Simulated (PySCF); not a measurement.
CH2F2, charge -1, doublet, at the geometry of the source list (a state made from the parent by changing its charge; the spin is typed, not shown lowest) (in this run its highest filled SCF level lies above zero, so its values depend strongly on the basis, on diffuse functions most of all); PySCF with B3LYP/cc-pVDZ.

Input for PySCF:
```python
from pyscf import gto, scf, dft

mol = gto.M(
    atom='''
F    -1.066300   -0.744400   -0.067500
C    -0.002300    0.074600    0.008200
F     1.109400   -0.676100   -0.088800
H    -0.008300    0.572800    0.987100
H    -0.032500    0.773100   -0.839000
''',
    basis='cc-pvdz',
    charge=-1,
    spin=1,
    verbose=4,
)

mf = dft.UKS(mol)
mf.xc = 'b3lyp'
mf.conv_tol = 1e-12
mf.kernel()
```

### Question
Write the output that PySCF gives for this input, abridged.

### Answer

```
PySCF version 2.14.0

[INPUT] verbose = 4
[INPUT] num. atoms = 5
[INPUT] num. electrons = 27
[INPUT] charge = -1
[INPUT] spin (= nelec alpha-beta = 2S) = 1
[INPUT] symmetry False subgroup None
[INPUT] Mole.unit = angstrom
[INPUT] Symbol           X                Y                Z      unit          X                Y                Z       unit  Magmom
[INPUT]  1 F     -1.066300000000  -0.744400000000  -0.067500000000 AA   -2.015014966624  -1.406712127126  -0.127556513408 Bohr   0.0
[INPUT]  2 C     -0.002300000000   0.074600000000   0.008200000000 AA   -0.004346370086   0.140973568893   0.015495754221 Bohr   0.0
[INPUT]  3 F      1.109400000000  -0.676100000000  -0.088800000000 AA    2.096462162592  -1.277643832818  -0.167807679861 Bohr   0.0
[INPUT]  4 H     -0.008300000000   0.572800000000   0.987100000000 AA   -0.015684726834   1.082435124151   1.865348657558 Bohr   0.0
[INPUT]  5 H     -0.032500000000   0.773100000000  -0.839000000000 AA   -0.061416099048   1.460947266901  -1.585480218510 Bohr   0.0

nuclear repulsion = 77.8198093888014
number of shells = 21
number of NR pGTOs = 92
number of NR cGTOs = 52
basis = cc-pvdz
ecp = {}

******** <class 'pyscf.dft.uks.UKS'> ********
method = UKS
initial guess = minao
damping factor = 0
level_shift factor = 0
DIIS = <class 'pyscf.scf.diis.CDIIS'>
diis_start_cycle = 1
diis_space = 8
diis_damp = 0
SCF conv_tol = 1e-12
SCF conv_tol_grad = None
SCF max_cycles = 50
direct_scf = True
direct_scf_tol = 1e-13
number electrons alpha = 14  beta = 13
XC library pyscf.dft.libxc version 7.1.2
    S. Lehtola, C. Steigemann, M. J. T. Oliveira, and M. A. L. Marques,  SoftwareX 7, 1–5 (2018)
XC functionals = b3lyp
    P. J. Stephens, F. J. Devlin, C. F. Chabalowski, and M. J. Frisch,  J. Phys. Chem. 98, 11623 (1994)
radial grids:
    Treutler-Ahlrichs [JCP 102, 346 (1995); DOI:10.1063/1.469408] (M4) radial grids

becke partition: Becke, JCP 88, 2547 (1988); DOI:10.1063/1.454033
pruning grids: <function nwchem_prune>
grids dens level: 3
symmetrized grids: False
atomic radii adjust function: <function treutler_atomic_radii_adjust>
small_rho_cutoff = 0
Set gradient conv threshold to 1e-06
tot grids = 62264
init E= -239.227621953094

cycle= 1 E= -238.775939002041  delta_E= 0.452  |g|= 0.448  |ddm|= 6.25
cycle= 2 E= -238.738478791071  delta_E= 0.0375  |g|= 0.585  |ddm|= 1.48
cycle= 3 E= -238.839544153951  delta_E= -0.101  |g|= 0.041  |ddm|= 0.408
cycle= 4 E= -238.840294907904  delta_E= -0.000751  |g|= 0.0122  |ddm|= 0.136
cycle= 5 E= -238.840368208796  delta_E= -7.33e-05  |g|= 0.00264  |ddm|= 0.0709
cycle= 6 E= -238.840372659826  delta_E= -4.45e-06  |g|= 0.000311  |ddm|= 0.0149
cycle= 7 E= -238.840372885677  delta_E= -2.26e-07  |g|= 9.09e-05  |ddm|= 0.00761
cycle= 8 E= -238.840372904073  delta_E= -1.84e-08  |g|= 1.93e-05  |ddm|= 0.00219
cycle= 9 E= -238.840372904545  delta_E= -4.72e-10  |g|= 1.74e-05  |ddm|= 0.000329
cycle= 10 E= -238.840372904651  delta_E= -1.05e-10  |g|= 2.93e-06  |ddm|= 4.75e-05
cycle= 11 E= -238.840372904655  delta_E= -4.6e-12  |g|= 6.15e-07  |ddm|= 1.35e-05
cycle= 12 E= -238.840372904656  delta_E= -1.08e-12  |g|= 2.5e-07  |ddm|= 3.65e-06
cycle= 13 E= -238.840372904655  delta_E= 1.42e-12  |g|= 2.97e-08  |ddm|= 8.01e-07
cycle= 14 E= -238.840372904656  delta_E= -7.39e-13  |g|= 1.04e-08  |ddm|= 2.15e-07
Extra cycle  E= -238.840372904656  delta_E=    0  |g|= 1.18e-08  |ddm|= 5.03e-08
converged SCF energy = -238.840372904656  <S^2> = 0.7518256  2S+1 = 2.0018248
```
